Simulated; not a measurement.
# BCO (doublet): B2PLYP, RPA-PBE over a scan of the distance C1–B2, cc-pVDZ

Aim: run BCO (doublet) with these functionals over a scan of the distance C1–B2, and hold them against the top wave-function level at the same points.

Computed with an electronic-structure code, Gaussian basis. Level: cc-pVDZ, all electrons in the functionals, frozen cores in the correlation of double hybrids and RPA.

To be run: B2PLYP, RPA-PBE, at 1.216 Å; 1.375 Å; 1.537 Å; 1.730 Å; 1.848 Å; 2.087 Å; 2.438 Å; 2.890 Å; 3.407 Å; 4.064 Å; 5.123 Å.

19 further runs of the same task are left out: 2 for a known fault of the program, 1 for a mislabelled method, 11 that didn't finish, 5 set aside as unsound or not needed.

## (1) What is computed

The geometry derives from a PBE0/def2-TZVP stationary point (not a proven minimum). One bond is set to the value named and the two fragments are kept rigid.

3 atoms, charge 0, spin multiplicity 2.

Atoms are counted from 1 here; the program's logs count them from 0.

Bond lengths: C1–B2 1.537 Å, B2–O3 1.208 Å. Angles: C1–B2–O3 180.0°.

Coordinates:

```tsv
atom	x (Å)	y (Å)	z (Å)
C1	0.0000	0.0000	1.4273
B2	0.0000	0.0000	-0.1097
O3	0.0000	0.0000	-1.3176
```

No dispersion term is added.

The geometry shown and the zero of energy belong to the point 1.537 Å. The yardstick, UCCSD(T), and other wave-function levels (R restricted, U unrestricted, valence and pair active spaces) come from earlier runs.

## (2) B2PLYP, 1.216 Å

Input file in.yaml:

```yaml
crystal:
  periodic: [false, false, false]
  atoms:
    - {symbol: C, position_ang: [0.000000, 0.000000, 1.213300]}
    - {symbol: B, position_ang: [0.000000, 0.000000, -0.002700]}
    - {symbol: O, position_ang: [0.000000, 0.000000, -1.210600]}
basis:
  gaussian: {orbitals: cc-pVDZ}
magnetization: {spin_polarized: true, initial_magnetization: 1}
hamiltonian: {xc: {name: B2PLYP}}
correlation: {electrons: outside_noble_gas}
```

On the command line:

```console
dft run in.yaml --threads 1 --pin off --events-out ev --progress --plain --max-ram 2393MiB
```

Output:

```text
Functional definition: B2PLYP
  name "B2PLYP"
  cite "Grimme, J. Chem. Phys. 124, 034108 (2006) doi:10.1063/1.2148954"
  cite "Becke, Phys. Rev. A 38, 3098 (1988) doi:10.1103/PhysRevA.38.3098"
  cite "Lee, Yang & Parr, Phys. Rev. B 37, 785 (1988) doi:10.1103/PhysRevB.37.785"
  parameter a = 0.53
  parameter c = 0.27
  exchange = (1 - a)*b88_x + a*exact_x
  correlation = (1 - c)*lyp_c + c*(mp2_os + mp2_ss)
393 factors; integrals over basis functions are off by at most 1.2e-3 eV
mean field evaluation 1: about -3743.6661 eV, gradient 2.5e1 eV
mean field evaluation 2: about -3743.9260 eV, gradient 2.5e1 eV
mean field evaluation 4: about -3746.3692 eV, gradient 4.0e0 eV
mean field evaluation 8: about -3746.4827 eV, gradient 1.9e-1 eV
mean field evaluation 16: about -3746.4834 eV, gradient 1.4e-2 eV
mean field evaluation 32: about -3746.4834 eV, gradient 6.5e-6 eV
mean field evaluation 64: about -3746.8518 eV, gradient 1.6e0 eV
mean field -3746.89647951 eV, -137.6959058844 hartree, gradient 2.7e-6 eV, S^2 1.483132; 6 other end points of the search recorded, 0 dependent functions left out
3 core orbitals not correlated: weight in the atoms' cores, before any rotation towards them, 1.000 or more for the frozen orbitals, at most 0.000 for the correlated occupied ones
reference -3746.89657860 eV, -137.6959095257 hartree; 7, 6 occupied and 32, 33 virtual orbitals, 393 factors
second order -11.31735888 eV of doubles, -0.00000000 eV of singles
Total energy: -3749.95226549 eV, -137.8082039480 hartree
```

Wall time 4.2 s (1 thread of Intel Xeon Platinum 8488C, shared host).

From the report: ⟨S²⟩ of the determinant 1.483 (pure doublet: 0.75). The determinant is far from a pure spin state, so its energy mixes those of several spin states (harmless only where they are near-degenerate, as at dissociation).

## (3) B2PLYP, 1.375 Å

Input file in.yaml:

```yaml
crystal:
  periodic: [false, false, false]
  atoms:
    - {symbol: C, position_ang: [0.000000, 0.000000, 1.319300]}
    - {symbol: B, position_ang: [0.000000, 0.000000, -0.055700]}
    - {symbol: O, position_ang: [0.000000, 0.000000, -1.263600]}
basis:
  gaussian: {orbitals: cc-pVDZ}
magnetization: {spin_polarized: true, initial_magnetization: 1}
hamiltonian: {xc: {name: B2PLYP}}
correlation: {electrons: outside_noble_gas}
```

Same command.

Output (excerpt; [...] marks lines left out):

```text
Functional definition: B2PLYP
  name "B2PLYP"
  cite "Grimme, J. Chem. Phys. 124, 034108 (2006) doi:10.1063/1.2148954"
  cite "Becke, Phys. Rev. A 38, 3098 (1988) doi:10.1103/PhysRevA.38.3098"
  cite "Lee, Yang & Parr, Phys. Rev. B 37, 785 (1988) doi:10.1103/PhysRevB.37.785"
[...]
393 factors; integrals over basis functions are off by at most 1.3e-3 eV
[...]
mean field -3748.87904318 eV, -137.7687637554 hartree, gradient 2.9e-6 eV, S^2 1.318768; 6 other end points of the search recorded, 0 dependent functions left out
3 core orbitals not correlated: weight in the atoms' cores, before any rotation towards them, 1.000 or more for the frozen orbitals, at most 0.000 for the correlated occupied ones
reference -3748.87914473 eV, -137.7687674872 hartree; 7, 6 occupied and 32, 33 virtual orbitals, 393 factors
second order -11.16116043 eV of doubles, -0.00000000 eV of singles
Total energy: -3751.89265804 eV, -137.8795120590 hartree
```

It took 3.2 s on 1 thread of Intel Xeon Platinum 8488C, shared host.

From the report: ⟨S²⟩ of the determinant 1.319 (pure doublet: 0.75). The determinant is far from a pure spin state, so its energy mixes those of several spin states (harmless only where they are near-degenerate, as at dissociation).

## (4) B2PLYP, 1.537 Å

Input file in.yaml:

```yaml
crystal:
  periodic: [false, false, false]
  atoms:
    - {symbol: C, position_ang: [0.000000, 0.000000, 1.427300]}
    - {symbol: B, position_ang: [0.000000, 0.000000, -0.109700]}
    - {symbol: O, position_ang: [0.000000, 0.000000, -1.317600]}
basis:
  gaussian: {orbitals: cc-pVDZ}
magnetization: {spin_polarized: true, initial_magnetization: 1}
hamiltonian: {xc: {name: B2PLYP}}
correlation: {electrons: outside_noble_gas}
```

Same command.

Output (excerpt; [...] marks lines left out):

```text
Functional definition: B2PLYP
  name "B2PLYP"
  cite "Grimme, J. Chem. Phys. 124, 034108 (2006) doi:10.1063/1.2148954"
  cite "Becke, Phys. Rev. A 38, 3098 (1988) doi:10.1103/PhysRevA.38.3098"
  cite "Lee, Yang & Parr, Phys. Rev. B 37, 785 (1988) doi:10.1103/PhysRevB.37.785"
[...]
393 factors; integrals over basis functions are off by at most 1.2e-3 eV
[...]
mean field -3749.37262302 eV, -137.7869024798 hartree, gradient 2.4e-6 eV, S^2 1.174446; 5 other end points of the search recorded, 0 dependent functions left out
3 core orbitals not correlated: weight in the atoms' cores, before any rotation towards them, 1.000 or more for the frozen orbitals, at most 0.000 for the correlated occupied ones
reference -3749.37272716 eV, -137.7869063069 hartree; 7, 6 occupied and 32, 33 virtual orbitals, 393 factors
second order -11.14193923 eV of doubles, -0.00000000 eV of singles
Total energy: -3752.38105075 eV, -137.8974601597 hartree
```

Wall time 3.4 s (1 thread of Intel Xeon Platinum 8488C, shared host).

From the report: ⟨S²⟩ of the determinant 1.174 (pure doublet: 0.75).

## (5) B2PLYP, 1.730 Å

Input file in.yaml:

```yaml
crystal:
  periodic: [false, false, false]
  atoms:
    - {symbol: C, position_ang: [0.000000, 0.000000, 1.555967]}
    - {symbol: B, position_ang: [0.000000, 0.000000, -0.174033]}
    - {symbol: O, position_ang: [0.000000, 0.000000, -1.381933]}
basis:
  gaussian: {orbitals: cc-pVDZ}
magnetization: {spin_polarized: true, initial_magnetization: 1}
hamiltonian: {xc: {name: B2PLYP}}
correlation: {electrons: outside_noble_gas}
```

The command is unchanged.

Output (excerpt; [...] marks lines left out):

```text
Functional definition: B2PLYP
  name "B2PLYP"
  cite "Grimme, J. Chem. Phys. 124, 034108 (2006) doi:10.1063/1.2148954"
  cite "Becke, Phys. Rev. A 38, 3098 (1988) doi:10.1103/PhysRevA.38.3098"
  cite "Lee, Yang & Parr, Phys. Rev. B 37, 785 (1988) doi:10.1103/PhysRevB.37.785"
[...]
393 factors; integrals over basis functions are off by at most 8.5e-4 eV
[...]
mean field -3749.10341581 eV, -137.7770092975 hartree, gradient 2.1e-6 eV, S^2 1.005646; 6 other end points of the search recorded, 0 dependent functions left out
3 core orbitals not correlated: weight in the atoms' cores, before any rotation towards them, 1.000 or more for the frozen orbitals, at most 0.000 for the correlated occupied ones
reference -3749.10352259 eV, -137.7770132215 hartree; 7, 6 occupied and 32, 33 virtual orbitals, 393 factors
second order -11.25843485 eV of doubles, -0.00000000 eV of singles
Total energy: -3752.14330000 eV, -137.8887229809 hartree
```

Wall time 3.4 s (1 thread of Intel Xeon Platinum 8488C, shared host).

From the report: ⟨S²⟩ of the determinant 1.006 (pure doublet: 0.75).

From 1.537 Å: +5.5 kcal/mol.

## (6) B2PLYP, 1.848 Å

Input file in.yaml:

```yaml
crystal:
  periodic: [false, false, false]
  atoms:
    - {symbol: C, position_ang: [0.000000, 0.000000, 1.634633]}
    - {symbol: B, position_ang: [0.000000, 0.000000, -0.213367]}
    - {symbol: O, position_ang: [0.000000, 0.000000, -1.421267]}
basis:
  gaussian: {orbitals: cc-pVDZ}
magnetization: {spin_polarized: true, initial_magnetization: 1}
hamiltonian: {xc: {name: B2PLYP}}
correlation: {electrons: outside_noble_gas}
```

Launched as before.

Output (excerpt; [...] marks lines left out):

```text
Functional definition: B2PLYP
  name "B2PLYP"
  cite "Grimme, J. Chem. Phys. 124, 034108 (2006) doi:10.1063/1.2148954"
  cite "Becke, Phys. Rev. A 38, 3098 (1988) doi:10.1103/PhysRevA.38.3098"
  cite "Lee, Yang & Parr, Phys. Rev. B 37, 785 (1988) doi:10.1103/PhysRevB.37.785"
[...]
393 factors; integrals over basis functions are off by at most 7.9e-4 eV
[...]
mean field -3748.75586671 eV, -137.7642371035 hartree, gradient 9.5e-6 eV, S^2 0.905306; 6 other end points of the search recorded, 0 dependent functions left out
3 core orbitals not correlated: weight in the atoms' cores, before any rotation towards them, 1.000 or more for the frozen orbitals, at most 0.000 for the correlated occupied ones
reference -3748.75597438 eV, -137.7642410604 hartree; 7, 6 occupied and 32, 33 virtual orbitals, 393 factors
second order -11.37248092 eV of doubles, -0.00000000 eV of singles
Total energy: -3751.82654423 eV, -137.8770824210 hartree
```

It took 3.3 s on 1 thread of Intel Xeon Platinum 8488C, shared host.

From the report: ⟨S²⟩ of the determinant 0.905 (pure doublet: 0.75).

From 1.537 Å: +12.8 kcal/mol.

## (7) B2PLYP, 2.087 Å

Input file in.yaml:

```yaml
crystal:
  periodic: [false, false, false]
  atoms:
    - {symbol: C, position_ang: [0.000000, 0.000000, 1.793967]}
    - {symbol: B, position_ang: [0.000000, 0.000000, -0.293033]}
    - {symbol: O, position_ang: [0.000000, 0.000000, -1.500933]}
basis:
  gaussian: {orbitals: cc-pVDZ}
magnetization: {spin_polarized: true, initial_magnetization: 1}
hamiltonian: {xc: {name: B2PLYP}}
correlation: {electrons: outside_noble_gas}
```

Same command.

Output (excerpt; [...] marks lines left out):

```text
Functional definition: B2PLYP
  name "B2PLYP"
  cite "Grimme, J. Chem. Phys. 124, 034108 (2006) doi:10.1063/1.2148954"
  cite "Becke, Phys. Rev. A 38, 3098 (1988) doi:10.1103/PhysRevA.38.3098"
  cite "Lee, Yang & Parr, Phys. Rev. B 37, 785 (1988) doi:10.1103/PhysRevB.37.785"
[...]
393 factors; integrals over basis functions are off by at most 1.0e-3 eV
[...]
mean field -3747.93923701 eV, -137.7342265158 hartree, gradient 5.0e-6 eV, S^2 0.761207; 4 other end points of the search recorded, 0 dependent functions left out
3 core orbitals not correlated: weight in the atoms' cores, before any rotation towards them, 1.000 or more for the frozen orbitals, at most 0.000 for the correlated occupied ones
reference -3747.93934611 eV, -137.7342305249 hartree; 7, 6 occupied and 32, 33 virtual orbitals, 393 factors
second order -11.60497468 eV of doubles, -0.00000000 eV of singles
Total energy: -3751.07268927 eV, -137.8493787623 hartree
```

Wall time 3.5 s (1 thread of Intel Xeon Platinum 8488C, shared host).

From the report: ⟨S²⟩ of the determinant 0.761 (pure doublet: 0.75).

From 1.537 Å: +30.2 kcal/mol.

## (8) B2PLYP, 2.438 Å

Input file in.yaml:

```yaml
crystal:
  periodic: [false, false, false]
  atoms:
    - {symbol: C, position_ang: [0.000000, 0.000000, 2.027967]}
    - {symbol: B, position_ang: [0.000000, 0.000000, -0.410033]}
    - {symbol: O, position_ang: [0.000000, 0.000000, -1.617933]}
basis:
  gaussian: {orbitals: cc-pVDZ}
magnetization: {spin_polarized: true, initial_magnetization: 1}
hamiltonian: {xc: {name: B2PLYP}}
correlation: {electrons: outside_noble_gas}
```

Launched as before.

Output (excerpt; [...] marks lines left out):

```text
Functional definition: B2PLYP
  name "B2PLYP"
  cite "Grimme, J. Chem. Phys. 124, 034108 (2006) doi:10.1063/1.2148954"
  cite "Becke, Phys. Rev. A 38, 3098 (1988) doi:10.1103/PhysRevA.38.3098"
  cite "Lee, Yang & Parr, Phys. Rev. B 37, 785 (1988) doi:10.1103/PhysRevB.37.785"
[...]
393 factors; integrals over basis functions are off by at most 8.1e-4 eV
[...]
mean field -3746.87451595 eV, -137.6950987385 hartree, gradient 2.0e-6 eV, S^2 1.090028; 3 other end points of the search recorded, 0 dependent functions left out
3 core orbitals not correlated: weight in the atoms' cores, before any rotation towards them, 1.000 or more for the frozen orbitals, at most 0.000 for the correlated occupied ones
reference -3746.87462881 eV, -137.6951028858 hartree; 7, 6 occupied and 32, 33 virtual orbitals, 393 factors
second order -11.12121453 eV of doubles, -0.00000000 eV of singles
Total energy: -3749.87735673 eV, -137.8054511017 hartree
```

Wall time 2.9 s (1 thread of Intel Xeon Platinum 8488C, shared host).

From the report: ⟨S²⟩ of the determinant 1.090 (pure doublet: 0.75).

From 1.537 Å: +57.7 kcal/mol.

## (9) B2PLYP, 2.890 Å

Input file in.yaml:

```yaml
crystal:
  periodic: [false, false, false]
  atoms:
    - {symbol: C, position_ang: [0.000000, 0.000000, 2.329300]}
    - {symbol: B, position_ang: [0.000000, 0.000000, -0.560700]}
    - {symbol: O, position_ang: [0.000000, 0.000000, -1.768600]}
basis:
  gaussian: {orbitals: cc-pVDZ}
magnetization: {spin_polarized: true, initial_magnetization: 1}
hamiltonian: {xc: {name: B2PLYP}}
correlation: {electrons: outside_noble_gas}
```

Launched as before.

Output (excerpt; [...] marks lines left out):

```text
Functional definition: B2PLYP
  name "B2PLYP"
  cite "Grimme, J. Chem. Phys. 124, 034108 (2006) doi:10.1063/1.2148954"
  cite "Becke, Phys. Rev. A 38, 3098 (1988) doi:10.1103/PhysRevA.38.3098"
  cite "Lee, Yang & Parr, Phys. Rev. B 37, 785 (1988) doi:10.1103/PhysRevB.37.785"
[...]
393 factors; integrals over basis functions are off by at most 8.1e-4 eV
[...]
mean field -3746.30015932 eV, -137.6739915214 hartree, gradient 3.6e-6 eV, S^2 1.547297; 7 other end points of the search recorded, 0 dependent functions left out
3 core orbitals not correlated: weight in the atoms' cores, before any rotation towards them, 1.000 or more for the frozen orbitals, at most 0.000 for the correlated occupied ones
reference -3746.30027703 eV, -137.6739958474 hartree; 7, 6 occupied and 32, 33 virtual orbitals, 393 factors
second order -10.41566371 eV of doubles, -0.00000000 eV of singles
Total energy: -3749.11250623 eV, -137.7773433644 hartree
```

It took 3.6 s on 1 thread of Intel Xeon Platinum 8488C, shared host.

From the report: ⟨S²⟩ of the determinant 1.547 (pure doublet: 0.75). The determinant is far from a pure spin state, so its energy mixes those of several spin states (harmless only where they are near-degenerate, as at dissociation).

From 1.537 Å: +75.4 kcal/mol.

## (10) B2PLYP, 3.407 Å

Input file in.yaml:

```yaml
crystal:
  periodic: [false, false, false]
  atoms:
    - {symbol: C, position_ang: [0.000000, 0.000000, 2.673967]}
    - {symbol: B, position_ang: [0.000000, 0.000000, -0.733033]}
    - {symbol: O, position_ang: [0.000000, 0.000000, -1.940933]}
basis:
  gaussian: {orbitals: cc-pVDZ}
magnetization: {spin_polarized: true, initial_magnetization: 1}
hamiltonian: {xc: {name: B2PLYP}}
correlation: {electrons: outside_noble_gas}
```

The command is unchanged.

Output (excerpt; [...] marks lines left out):

```text
Functional definition: B2PLYP
  name "B2PLYP"
  cite "Grimme, J. Chem. Phys. 124, 034108 (2006) doi:10.1063/1.2148954"
  cite "Becke, Phys. Rev. A 38, 3098 (1988) doi:10.1103/PhysRevA.38.3098"
  cite "Lee, Yang & Parr, Phys. Rev. B 37, 785 (1988) doi:10.1103/PhysRevB.37.785"
[...]
393 factors; integrals over basis functions are off by at most 8.1e-4 eV
[...]
mean field -3746.08766699 eV, -137.6661825726 hartree, gradient 6.3e-6 eV, S^2 1.710912; 9 other end points of the search recorded, 0 dependent functions left out
3 core orbitals not correlated: weight in the atoms' cores, before any rotation towards them, 1.000 or more for the frozen orbitals, at most 0.000 for the correlated occupied ones
reference -3746.08779183 eV, -137.6661871603 hartree; 7, 6 occupied and 32, 33 virtual orbitals, 393 factors
second order -10.21548969 eV of doubles, -0.00000000 eV of singles
Total energy: -3748.84597405 eV, -137.7675484872 hartree
```

Wall time 5.5 s (1 thread of Intel Xeon Platinum 8488C, shared host).

From the report: ⟨S²⟩ of the determinant 1.711 (pure doublet: 0.75). The determinant is far from a pure spin state, so its energy mixes those of several spin states (harmless only where they are near-degenerate, as at dissociation).

From 1.537 Å: +81.5 kcal/mol.

## (11) B2PLYP, 4.064 Å

Input file in.yaml:

```yaml
crystal:
  periodic: [false, false, false]
  atoms:
    - {symbol: C, position_ang: [0.000000, 0.000000, 3.111967]}
    - {symbol: B, position_ang: [0.000000, 0.000000, -0.952033]}
    - {symbol: O, position_ang: [0.000000, 0.000000, -2.159933]}
basis:
  gaussian: {orbitals: cc-pVDZ}
magnetization: {spin_polarized: true, initial_magnetization: 1}
hamiltonian: {xc: {name: B2PLYP}}
correlation: {electrons: outside_noble_gas}
```

Launched as before.

Output (excerpt; [...] marks lines left out):

```text
Functional definition: B2PLYP
  name "B2PLYP"
  cite "Grimme, J. Chem. Phys. 124, 034108 (2006) doi:10.1063/1.2148954"
  cite "Becke, Phys. Rev. A 38, 3098 (1988) doi:10.1103/PhysRevA.38.3098"
  cite "Lee, Yang & Parr, Phys. Rev. B 37, 785 (1988) doi:10.1103/PhysRevB.37.785"
[...]
393 factors; integrals over basis functions are off by at most 8.1e-4 eV
[...]
mean field -3746.00646871 eV, -137.6631985909 hartree, gradient 9.8e-6 eV, S^2 1.759074; 7 other end points of the search recorded, 0 dependent functions left out
3 core orbitals not correlated: weight in the atoms' cores, before any rotation towards them, 1.000 or more for the frozen orbitals, at most 0.000 for the correlated occupied ones
reference -3746.00659441 eV, -137.6632032102 hartree; 7, 6 occupied and 32, 33 virtual orbitals, 393 factors
second order -10.15967592 eV of doubles, -0.00000000 eV of singles
Total energy: -3748.74970691 eV, -137.7640107351 hartree
```

Wall time 4.7 s (1 thread of Intel Xeon Platinum 8488C, shared host).

From the report: ⟨S²⟩ of the determinant 1.759 (pure doublet: 0.75). The determinant is far from a pure spin state, so its energy mixes those of several spin states (harmless only where they are near-degenerate, as at dissociation).

From 1.537 Å: +83.7 kcal/mol.

## (12) B2PLYP, 5.123 Å

Input file in.yaml:

```yaml
crystal:
  periodic: [false, false, false]
  atoms:
    - {symbol: C, position_ang: [0.000000, 0.000000, -3.817967]}
    - {symbol: B, position_ang: [0.000000, 0.000000, 1.305033]}
    - {symbol: O, position_ang: [0.000000, 0.000000, 2.512933]}
basis:
  gaussian: {orbitals: cc-pVDZ}
magnetization: {spin_polarized: true, initial_magnetization: 1}
hamiltonian: {xc: {name: B2PLYP}}
correlation: {electrons: outside_noble_gas}
```

Launched as before.

Output (excerpt; [...] marks lines left out):

```text
Functional definition: B2PLYP
  name "B2PLYP"
  cite "Grimme, J. Chem. Phys. 124, 034108 (2006) doi:10.1063/1.2148954"
  cite "Becke, Phys. Rev. A 38, 3098 (1988) doi:10.1103/PhysRevA.38.3098"
  cite "Lee, Yang & Parr, Phys. Rev. B 37, 785 (1988) doi:10.1103/PhysRevB.37.785"
[...]
393 factors; integrals over basis functions are off by at most 8.1e-4 eV
[...]
mean field -3745.97990823 eV, -137.6622225109 hartree, gradient 1.1e-8 eV, S^2 1.767988; 9 other end points of the search recorded, 0 dependent functions left out
3 core orbitals not correlated: weight in the atoms' cores, before any rotation towards them, 1.000 or more for the frozen orbitals, at most 0.000 for the correlated occupied ones
reference -3745.98004547 eV, -137.6622275545 hartree; 7, 6 occupied and 32, 33 virtual orbitals, 393 factors
second order -10.14893924 eV of doubles, -0.00000000 eV of singles
Total energy: -3748.72025906 eV, -137.7629285467 hartree
```

Wall time 9 s (1 thread of Intel Xeon Platinum 8488C, shared host).

From the report: ⟨S²⟩ of the determinant 1.768 (pure doublet: 0.75). The determinant is far from a pure spin state, so its energy mixes those of several spin states (harmless only where they are near-degenerate, as at dissociation).

From 1.537 Å: +84.4 kcal/mol.

## (13) RPA-PBE, 1.216 Å

Input file in.yaml:

```yaml
crystal:
  periodic: [false, false, false]
  atoms:
    - {symbol: C, position_ang: [0.000000, 0.000000, 1.213300]}
    - {symbol: B, position_ang: [0.000000, 0.000000, -0.002700]}
    - {symbol: O, position_ang: [0.000000, 0.000000, -1.210600]}
basis:
  gaussian: {orbitals: cc-pVDZ}
magnetization: {spin_polarized: true, initial_magnetization: 1}
hamiltonian: {xc: {name: PBE}}
correlation: {method: rpa, electrons: outside_noble_gas}
```

Launched as before.

Output (excerpt; [...] marks lines left out):

```text
Functional definition: PBE
  name "PBE"
  cite "Perdew, Burke & Ernzerhof, Phys. Rev. Lett. 77, 3865 (1996) doi:10.1103/PhysRevLett.77.3865"
  parent pbe
[...]
393 factors; integrals over basis functions are off by at most 1.2e-3 eV
[...]
mean field -3748.92915162 eV, -137.7706052065 hartree, gradient 2.2e-6 eV, S^2 1.479718; 19 other end points of the search recorded, 0 dependent functions left out
3 core orbitals not correlated: weight in the atoms' cores, before any rotation towards them, 1.000 or more for the frozen orbitals, at most 0.000 for the correlated occupied ones
reference -3732.52938945 eV, -137.1679250632 hartree; 7, 6 occupied and 32, 33 virtual orbitals, 393 factors
Total energy: -3747.25329955 eV, -137.7090187790 hartree
```

Wall time 9.5 s (1 thread of Intel Xeon Platinum 8488C, shared host).

From the report: ⟨S²⟩ of the determinant 1.480 (pure doublet: 0.75). The determinant is far from a pure spin state, so its energy mixes those of several spin states (harmless only where they are near-degenerate, as at dissociation).

[end of part 1 of 2]
